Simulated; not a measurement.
### Question
GdN (rock salt, Fm-3m) is relaxed with the unnamed program at the PBEsol level (PAW). What lattice parameters of the conventional cell result?

### Answer
a = 4.923 Å.

These are the values of the symmetrised cell.

### Question
Is it a metal or does it have a gap at this level?

### Answer
No gap at this level.

Measured, for comparison: a (Å) 4.974 [temperature not stated; as given in F. Natali, B.J. Ruck, N.O.V. Plank et al., Progress in Materials Science (2013), arXiv:1208.2410] against 4.923. The calculation is for a static lattice.

The PBEsol relaxation kept the symmetry of its start. Magnetic state: ferromagnetic, chosen from 3 collinear starts compared on coarse meshes (ties went to the first, and starts can fall back to one state), not a proven ground state. Caveat: open 4f shells can settle in a state that is not the lowest. No Hubbard U is applied. A small band overlap can be real or an error of a semilocal functional. Spin–orbit coupling is left out wherever it is not named.

Potentials: the later of the program's two PAW sets.
